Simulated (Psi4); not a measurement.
# C2H7N (dimethylamine): B3LYP/cc-pVDZ

Aim: the energy change on altering one bond length of C2H7N (dimethylamine) at B3LYP/cc-pVDZ, from 2 runs. 

The calculation is run with Psi4 1.11.

1 further run of the same task is left out (set aside as unsound or not needed).

**The experiment to reproduce.**

From NIST CCCBDB, for the gas: dipole moment 1.03 D.

The runs below are set against these values where they give the same quantity.

## 1. The molecule

C2H7N: 10 atoms, total charge 0, spin state singlet. As SMILES, `CNC`. The shape is that of a PBE0-D4/def2-TZVP optimisation.

Bond lengths: C1–N2 1.445 Å, N2–C3 1.445 Å, C1–H4 1.092 Å, C1–H5 1.094 Å, C1–H6 1.104 Å, N2–H7 1.011 Å, C3–H8 1.094 Å, C3–H9 1.092 Å, C3–H10 1.104 Å. Some angles: C1–N2–C3 112.8°, C1–N2–H7 109.8°, C3–N2–H7 109.8°, N2–C1–H4 110.0°, N2–C1–H5 109.4°, N2–C1–H6 114.0°, N2–C3–H8 109.4°, N2–C3–H9 110.0°, N2–C3–H10 114.0°, H4–C1–H5 107.5°.

## 2. Energy and forces at B3LYP/cc-pVDZ

c2h7n.xyz reads:

```xyz
10
C2H7N
C     -0.856700     0.407300    -0.748800
N     -0.459900    -0.174400     0.512500
C      0.945800    -0.503900     0.558500
H     -1.910600     0.690500    -0.714000
H     -0.740700    -0.334800    -1.544500
H     -0.268400     1.295100    -1.038900
H     -0.689100     0.456900     1.268600
H      1.158300    -1.294800    -0.167100
H      1.207400    -0.885700     1.547500
H      1.613700     0.343700     0.326200
```

c2h7n.py reads:

```python
import psi4

psi4.set_memory(1600000000)
psi4.set_num_threads(1)
psi4.set_output_file('run.log', False)

with open('c2h7n.xyz') as f:
    atoms = ''.join(f.readlines()[2:])
mol = psi4.geometry('0 1\n' + atoms + 'symmetry c1')

options = {'basis': 'cc-pVDZ', 'puream': True, 'e_convergence': 1e-09, 'd_convergence': 1e-08, 'scf_type': 'pk', 'dft_radial_points': 99, 'dft_spherical_points': 590}
psi4.set_options(options)

e, wfn = psi4.gradient('b3lyp', molecule=mol, return_wfn=True)
psi4.oeprop(wfn, 'MAYER_INDICES', 'MULLIKEN_CHARGES', 'DIPOLE')
print('gradient / Eh bohr^-1')
print(e.np.round(6))
print(f'energy = {wfn.energy():.10f} Eh')
for k, v in sorted(psi4.core.scalar_variables().items()):
    print(f'{k:45s} {v:18.10f}')
```

The run is started by

```sh
$ python c2h7n.py
```

run.log:

```text
[...]
  Running in c1 symmetry.
[...]
  Nuclear repulsion =   84.520059176913307
[...]
  Multiplicity = 1
[...]
  Nalpha       = 13
  Nbeta        = 13
[...]
    Number of basis functions: 77
[...]
   @RKS iter   1:  -134.84179173715356   -1.69875e-01   1.01320e-02 DIIS/ADIIS
[...]
   @RKS iter  10:  -135.16581835783856   -6.19593e-12   5.28467e-09 DIIS
[...]
    Orbital Energies [Eh]
    ---------------------
    Doubly Occupied:
       1A    -14.305837     2A    -10.197281     3A    -10.197268
       4A     -0.898161     5A     -0.697827     6A     -0.623840
       7A     -0.486307     8A     -0.438623     9A     -0.432909
      10A     -0.381793    11A     -0.361475    12A     -0.358900
      13A     -0.215023
[...]
  @RKS Final Energy:  -135.16581835783856
   => Energetics <=
    Nuclear Repulsion Energy =             84.5200591769133069
    One-Electron Energy =                -348.3082814880725095
    Two-Electron Energy =                 145.1420071787439667
    DFT Exchange-Correlation Energy =     -16.5196032254233458
    Empirical Dispersion Energy =           0.0000000000000000
    VV10 Nonlocal Energy =                  0.0000000000000000
    Total Energy =                       -135.1658183578385604
[...]
  -Total Gradient:
     Atom            X                  Y                   Z
    ------   -----------------  -----------------  -----------------
       1       -0.000123232468    -0.000080226621    -0.002216889082
       2        0.003716201584     0.007762792194     0.000289640574
       3        0.001757839275    -0.001050084379    -0.000932246050
       4        0.006311684069    -0.001879766213     0.000230681358
       5       -0.000600744855     0.004020590045     0.005227313872
       6       -0.003174123883    -0.005781530225     0.002858578495
       7        0.001249253202    -0.005271133898    -0.005388999625
       8       -0.001910115325     0.004699949159     0.004314977684
       9       -0.002012941028     0.002314932894    -0.005762791860
      10       -0.005214612931    -0.004735837307     0.001380610463
[...]
 Multipole Moments:
 ------------------------------------------------------------------------------------
     Multipole            Electronic (a.u.)      Nuclear  (a.u.)        Total (a.u.)
 ------------------------------------------------------------------------------------
 L = 1.  Multiply by 2.5417464519 to convert [e a0] to [Debye]
 Dipole X            :         -0.9694410            1.0762554            0.1068145
 Dipole Y            :         -0.4380316            0.7389930            0.3009614
 Dipole Z            :          1.0310424           -0.9685735            0.0624689
 Magnitude           :                                                    0.3254066
[...]
  Mulliken Charges: (a.u.)
   Center  Symbol    Alpha    Beta     Spin     Total
       1     C     2.97397  2.97397  0.00000  0.05205
       2     N     3.60692  3.60692  0.00000 -0.21384
       3     C     2.97399  2.97399  0.00000  0.05203
       4     H     0.49433  0.49433  0.00000  0.01134
       5     H     0.49034  0.49034  0.00000  0.01932
       6     H     0.50522  0.50522  0.00000 -0.01044
       7     H     0.46536  0.46536  0.00000  0.06929
       8     H     0.49034  0.49034  0.00000  0.01932
       9     H     0.49432  0.49432  0.00000  0.01135
      10     H     0.50521  0.50521  0.00000 -0.01043
[...]
```

On the terminal:

```text
gradient / Eh bohr^-1
[[-1.230e-04 -8.000e-05 -2.217e-03]
 [ 3.716e-03  7.763e-03  2.900e-04]
 [ 1.758e-03 -1.050e-03 -9.320e-04]
 [ 6.312e-03 -1.880e-03  2.310e-04]
 [-6.010e-04  4.021e-03  5.227e-03]
 [-3.174e-03 -5.782e-03  2.859e-03]
 [ 1.249e-03 -5.271e-03 -5.389e-03]
 [-1.910e-03  4.700e-03  4.315e-03]
 [-2.013e-03  2.315e-03 -5.763e-03]
 [-5.215e-03 -4.736e-03  1.381e-03]]
energy = -135.1658183578 Eh
CURRENT ENERGY                                   -135.1658183578
CURRENT REFERENCE ENERGY                         -135.1658183578
DD SOLVATION ENERGY                                 0.0000000000
DFT FUNCTIONAL TOTAL ENERGY                      -135.1658183578
DFT TOTAL ENERGY                                 -135.1658183578
DFT VV10 ENERGY                                     0.0000000000
DFT XC ENERGY                                     -16.5196032254
GRID ELECTRONS ALPHA                               13.0000007642
GRID ELECTRONS BETA                                13.0000007642
GRID ELECTRONS TOTAL                               26.0000015284
NUCLEAR REPULSION ENERGY                           84.5200591769
ONE-ELECTRON ENERGY                              -348.3082814881
PCM POLARIZATION ENERGY                             0.0000000000
PE ENERGY                                           0.0000000000
SCF ITERATION ENERGY                             -135.1658183578
SCF ITERATIONS                                     10.0000000000
SCF TOTAL ENERGY                                 -135.1658183578
TWO-ELECTRON ENERGY                               145.1420071787
XC GRID RADIAL POINTS                              99.0000000000
XC GRID SPHERICAL POINTS                          590.0000000000
XC GRID TOTAL POINTS                           550867.0000000000
```

Run time: 20 s. Hardware: 1 thread of Intel Xeon 6975P-C (Granite Rapids), shared host; peak memory 0.92 GiB.

## 3. The distorted shape: a single-point energy at B3LYP/cc-pVDZ

calc.in reads:

```
memory 1600 MB

molecule mol {
  0 1
  C
  N 1 r2
  C 2 r3 1 a3
  H 1 r4 2 a4 3 d4
  H 1 r5 4 a5 2 d5
  H 1 r6 4 a6 5 d6
  H 2 r7 3 a7 1 d7
  H 3 r8 2 a8 7 d8
  H 3 r9 8 a9 2 d9
  H 3 r10 9 a10 8 d10

  r2 = 1.444542
  r3 = 1.444534
  a3 = 112.76565
  r4 = 1.091842
  a4 = 109.98429
  d4 = -176.77548
  r5 = 1.094215
  a5 = 107.54271
  d5 = 119.09533
  r6 = 1.103831
  a6 = 108.31268
  d6 = 115.70096
  r7 = 1.011316
  a7 = 109.8235
  d7 = -122.83894
  r8 = 1.094155
  a8 = 109.43613
  d8 = 171.86239
  r9 = 1.091937
  a9 = 107.53998
  d9 = 119.44461
  r10 = 1.6558
  a10 = 108.30854
  d10 = -115.70527
  symmetry c1
  no_reorient
  no_com
}

set basis cc-pVDZ
set puream true
set e_convergence 1e-09
set d_convergence 1e-08
set scf_type pk
set dft_radial_points 99
set dft_spherical_points 590

E, wfn = energy('b3lyp', return_wfn=True)
oeprop(wfn, 'DIPOLE', 'QUADRUPOLE', 'LOWDIN_CHARGES')
```

The run is started by

```sh
$ psi4 -i calc.in -o calc.out -n 1
```

calc.out:

```text
[...]
  Running in c1 symmetry.
[...]
  Nuclear repulsion =   82.958153021714651
[...]
  Multiplicity = 1
[...]
  Nalpha       = 13
  Nbeta        = 13
[...]
    Number of basis functions: 77
[...]
   @RKS iter   1:  -134.74945349053502   -2.35129e-01   1.03006e-02 ADIIS/DIIS
[...]
   @RKS iter  12:  -135.10459690414001   -6.25278e-13   2.45487e-09 DIIS
[...]
    Orbital Energies [Eh]
    ---------------------
    Doubly Occupied:
       1A    -14.333309     2A    -10.237068     3A    -10.206162
       4A     -0.913594     5A     -0.700272     6A     -0.624317
       7A     -0.496725     8A     -0.446837     9A     -0.423506
      10A     -0.376056    11A     -0.372974    12A     -0.330500
      13A     -0.226689
[...]
  @RKS Final Energy:  -135.10459690414001
   => Energetics <=
    Nuclear Repulsion Energy =             82.9581530217146508
    One-Electron Energy =                -344.9532989847313615
    Two-Electron Energy =                 143.2985788423093538
    DFT Exchange-Correlation Energy =     -16.4080297834326352
    Empirical Dispersion Energy =           0.0000000000000000
    VV10 Nonlocal Energy =                  0.0000000000000000
    Total Energy =                       -135.1045969041400099
[...]
 Multipole Moments:
 ------------------------------------------------------------------------------------
     Multipole            Electronic (a.u.)      Nuclear  (a.u.)        Total (a.u.)
 ------------------------------------------------------------------------------------
 L = 1.  Multiply by 2.5417464519 to convert [e a0] to [Debye]
 Dipole X            :         -0.8749138            0.8718544           -0.0030594
 Dipole Y            :          1.8836301           -1.5277450            0.3558851
 Dipole Z            :          0.9684449           -0.9902705           -0.0218256
 Magnitude           :                                                    0.3565669
 L = 2.  Multiply by 1.3450342976 to convert [e a0^2] to [Debye ang]
 Quadrupole XX       :        -32.4143681           16.3435104          -16.0708576
 Quadrupole XY       :          3.1453782           -0.9254513            2.2199269
[...]
```

Wall time 17 s (1 thread of Intel Xeon 6975P-C (Granite Rapids), shared host); peak memory 0.92 GiB.

## 4. Results

At B3LYP/cc-pVDZ:

| quantity | value |
| --- | --- |
| first shape: total energy | -135.16582 Eh |
| first shape: dipole moment | 0.83 D |
| first shape: HOMO energy | -5.85 eV |
| first shape: LUMO energy | 1.63 eV |
| first shape: HOMO–LUMO gap | 7.48 eV |
| first shape: largest force on an atom | 0.443 eV/Å |
| distorted shape: total energy | -135.10460 Eh |
| distorted shape: dipole moment | 0.91 D |
| distorted shape: HOMO energy | -6.17 eV |
| distorted shape: LUMO energy | 0.25 eV |
| distorted shape: HOMO–LUMO gap | 6.42 eV |
| energy change with the C3–H10 bond stretched from 1.104 to 1.656 Å | 1.666 eV |

With the C3–H10 bond stretched from 1.104 to 1.656 Å the energy rises by 1.67 eV (161 kJ/mol). The first shape isn't relaxed at this level, so the change isn't measured from a minimum. The largest force (first shape) is 0.44 eV/Å: the shape isn't a stationary point for this species at this level. Mulliken charges (first shape) run from -0.21 on N2 to +0.07 on H7; they depend strongly on the basis. Experiment gives 1.03 D for the dipole moment (NIST CCCBDB), so the computed value is 0.20 D (20 %) too low.
